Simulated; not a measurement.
Consider the following.

InN:
```cif
data_In2N2
_chemical_formula_sum 'In2 N2'
_space_group_name_H-M_alt 'P 1'
_space_group_IT_number 1
_cell_length_a 3.58051
_cell_length_b 3.58051
_cell_length_c 5.78777
_cell_angle_alpha 90.000
_cell_angle_beta 90.000
_cell_angle_gamma 120.000
loop_
_space_group_symop_operation_xyz
  'x, y, z'
loop_
_atom_site_label
_atom_site_type_symbol
_atom_site_fract_x
_atom_site_fract_y
_atom_site_fract_z
_atom_site_occupancy
In1 In 0.66667 0.33333 0.50062 1
In2 In 0.33333 0.66667 0.00062 1
N1 N 0.66667 0.33333 0.87938 1
N2 N 0.33333 0.66667 0.37938 1
```

This is the PBE-relaxed structure.

**Question.** All from PBE (plane waves, PAW), unless another level is named. Predict the electronic character.

**Answer.** no gap, with almost no states at the Fermi level (zero-gap or semimetallic).

**Question.** And the formation energy from the elements (no fitted shifts)?

**Answer.** 0.13 eV/atom.

Space group P6_3mc (wurtzite). The PBE relaxation kept the symmetry of its start. The measured gap is 0.77 eV (E0, Γ; static lattice; as given in arXiv:2302.06325), which this level misses. The references are the lowest solids computed at this level, not always the standard phases (solids in place of the gases). Spin–orbit coupling is left out wherever it is not named.

Potentials: the later of the program's two PAW sets.
